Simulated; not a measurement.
With PBE+D3(BJ) (plane waves, PAW), Ni in the fcc (Cu type) structure (Fm-3m) relaxes to a = 3.478 Å. Ni has 12 nearest neighbours from 2.46 Å (cuboctahedral).

Electronic character: metallic (no gap). The magnetic state found is ferromagnetic. The net moment is 0.63 μB per atom.

The bulk modulus is 218 GPa. The relaxed-ion elastic constants in GPa are C11 = 306, C12 = 176, C44 = 150. The elastic constants imply a Debye temperature near 515 K.

Measured, for comparison: a (Å) 3.508 [static lattice; 0 K; as given in Daniel Mejia-Rodriguez, S. B. Trickey, Physical review. B. (2018), arXiv:1807.09216] against 3.478; B₀ (GPa) 192 [static lattice; 0 K; as given in Daniel Mejia-Rodriguez, S. B. Trickey, Physical review. B. (2018), arXiv:1807.09216] against 218; C11 (GPa) 261 [0 K or low temperature; 0 K; as given in Changle Li, Song Lu, Levente Vitos, Scripta Materialia (2021), arXiv:2102.01972] against 306. The calculation is for a static lattice.

The cell was relaxed with PBE+D3(BJ) under the symmetry of its start. Spin order of the final state: ferromagnetic, chosen from 3 collinear starts compared on coarse meshes (ties went to the first, and starts can fall back to one state), not a proven ground state. Textbook magnetic order: ferromagnetic. The pairwise dispersion correction was not fitted to metals. As this level gives no gap, shear constants depend on the k-mesh and smearing (Fermi–Dirac, 0.1 eV here). On the denser mesh and wider smearing of the elastic run this cell carries a stress of 0.3 GPa.

Potentials: the later of the program's two PAW sets.
